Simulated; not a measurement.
# BN (quintet): inputs that go wrong

2 inputs are run for BN (quintet) as typed; the log has to tell whether the result can be used and what must change.

Method: the settings change from run to run; program: unnamed code, Gaussian basis.

## (1) What is computed

The geometry is a PBE0/def2-TZVP stationary point (not a proven minimum) of the parent state, kept for this charge and spin.

2 atoms, charge 0, spin multiplicity 5.

Atoms are counted from 1 here; the program's logs count them from 0.

Bond lengths: B1–N2 1.315 Å.

## (2) Attempt 1

in.yaml

```yaml
crystal:
  periodic: [false, false, false]
  atoms:
    - {symbol: B, position_ang: [0.000000, 0.000000, 0.000000]}
    - {symbol: N, position_ang: [0.000000, 0.000000, 1.315453]}
basis:
  gaussian: {orbitals: 6-31G, fitting: {mean_field: def2-universal-jkfit}}
magnetization: {spin_polarized: false, initial_magnetization: 4}
correlation: {method: sc_nevpt2, electrons: all, active_space: {window: {electrons: 6, orbitals: 6}, states: [{multiplicity: 5, irrep: 12, weights: [1]}]}}
```

Run with:

```console
> dft run in.yaml --threads 1 --pin off --events-out ev --progress --plain --max-ram 2393MiB
```

Standard output:

```text
Functional definition: HF
  name "HF"
  cite "Fock, Z. Phys. 61, 126 (1930) doi:10.1007/BF01340294"
  parent pbe
  exchange = exact_x
  correlation = 0
152 factors; integrals over basis functions are off by at most 3.9e-3 eV
mean field evaluation 1: about -2143.6785 eV, gradient 1.2e1 eV
mean field evaluation 2: about -2145.0989 eV, gradient 8.2e0 eV
mean field evaluation 4: about -2145.4596 eV, gradient 5.3e-1 eV
mean field evaluation 8: about -2144.4861 eV, gradient 8.5e0 eV
mean field evaluation 16: about -2144.1552 eV, gradient 8.0e-7 eV
mean field evaluation 32: about -2145.3741 eV, gradient 3.3e0 eV
mean field -2145.46230262 eV, -78.8442853746 hartree, gradient 1.5e-6 eV, S^2 6.000000; 8 other end points of the search recorded, 0 dependent functions left out
reference -2145.46230262 eV, -78.8442853746 hartree; 8, 4 occupied and 10, 14 virtual orbitals, 152 factors
Error: the irrep 12 is not accepted for these orbitals, which take A1, B1, B2, A2, or 1 to 4
```

Run time: 0.12 s. Hardware: 1 thread of Arm Neoverse V1, shared host.

**Diagnosis.** The run stopped with an error. The symmetry label isn't in the molecule's group. Cure: name an irrep that the log lists.

## (3) Attempt 2

in.yaml

```yaml
crystal:
  periodic: [false, false, false]
  atoms:
    - {symbol: B, position_ang: [0.000000, 0.000000, 0.000000]}
    - {symbol: N, position_ang: [0.000000, 0.000000, 1.315453]}
basis:
  gaussian: {orbitals: 6-31G}
magnetization: {spin_polarized: false, initial_magnetization: 5}
correlation: {active_space: {window: {electrons: 6, orbitals: 9}}}
scf: {lower_state_search: off}
```

The command is unchanged.

Standard output:

```text
Error: a molecule whose nuclei and cores have a total charge of 12 cannot have a net charge of 0 together with 5 unpaired electrons
```

Run time: 0.03 s. Hardware: 1 thread of Arm Neoverse V1, shared host.

Diagnosis: The run was refused. The number of unpaired electrons doesn't fit the electron count. Fix: make charge and initial_magnetization agree.

## (4) Summary

```tsv
attempt	level	ended	cause	time
1	NEVPT2(6,6)/6-31G	stopped by an error	the symmetry label isn't in the molecule's group	0.12 s
2	CASSCF(6,9)/6-31G	refused	the number of unpaired electrons doesn't fit the electron count	0.03 s
```

1 stopped by an error, 1 refused.
